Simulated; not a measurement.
According to LDA (plane waves, PAW), ZnTe in the zinc blende structure (F-43m) relaxes to a = 5.995 Å. Te has 4 nearest neighbours from 2.60 Å (tetrahedral); Zn has 4 nearest neighbours from 2.60 Å (tetrahedral). Its formation energy from the elements is -0.39 eV/atom, with no fitted shifts.

The Kohn–Sham gap is 1.27 eV (direct). The valence maximum lies at Γ and the conduction minimum at Γ. Electrons at the band edge weigh 0.083 mₑ (isotropic).

The bulk modulus is 55.4 GPa. The relaxed-ion elastic constants in GPa are C11 = 78.1, C12 = 44.2, C44 = 35.2. The elastic constants imply a Debye temperature near 233 K. Without the LO–TO term the highest mode at Γ lies at 189 cm⁻¹.

Measured, for comparison: gap (eV) 2.43 [direct; static lattice; as given in Anna Miglio, Véronique Brousseau-Couture, Emile Godbout et al., npj Computational Materials (2020), arXiv:2011.12765] against 1.27 (no spin–orbit coupling); a (Å) 6.104 [room temperature; as given in Martin Albrecht, Beate Paulus, Hermann Stoll, Physical review. B, Condensed matter (1997), arXiv:cond-mat/9706128] against 5.995; B₀ (GPa) 51.0 [room temperature; as given in Determination of phase transition pressures of ZnTe under quasihydrostatic conditions, doi 10.1007/BF00998350 (1994)] against 55.4. The calculation is for a static lattice.

The LDA relaxation kept the symmetry of its start; of distortions, only those at the zone centre were tested. The references are the lowest solids computed at this level, not always the standard phases. Spin–orbit coupling is left out wherever it is not named.

Potentials: the later of the program's two PAW sets.
